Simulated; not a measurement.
LaIr2 (cubic Laves (MgCu2 type), Fd-3m), the unnamed program at the PBE level (PAW), all energies at zero smearing, with the estimated change up to a 700 eV cutoff added, with one set of potentials and settings (totals compare only within such a set). Cell of 6 atoms (4 Ir, 2 La): -60245.671 eV.

| element | reference phase | E (eV/atom) |
|---|---|---|
| Ir | Fm-3m, 1 atoms in the cell | -11935.3137 |
| La | P6_3/mmc, 4 atoms in the cell | -6250.0953 |

Formation energy per atom, worked out: (-60245.671 − 4×(-11935.3137) − 2×(-6250.0953))/6 = -0.704 eV/atom (-68 kJ per mol of atoms), at 0 K, without zero-point energy or fitted corrections.

Measured, for comparison: ΔH_f (eV/atom) -0.65 [room temperature; 298 K; as given in Amanda Wang, Ryan Kingsbury, Matthew McDermott et al., Scientific Reports (2021), doi:10.1038/s41598-021-94550-5] against -0.70. The calculation is for a static lattice.

The workflow started from an entry of the Crystallography Open Database (COD). Its standing as an ambient phase is unchecked. Symmetry was held in the PBE relaxation; its stability against distortions is not shown here. The run is not spin-polarised. The references are the lowest solids computed at this level, not always the standard phases. Scalar-relativistic: spin–orbit coupling is off unless named, which matters more the heavier the elements.

Potentials: the later of the program's two PAW sets.
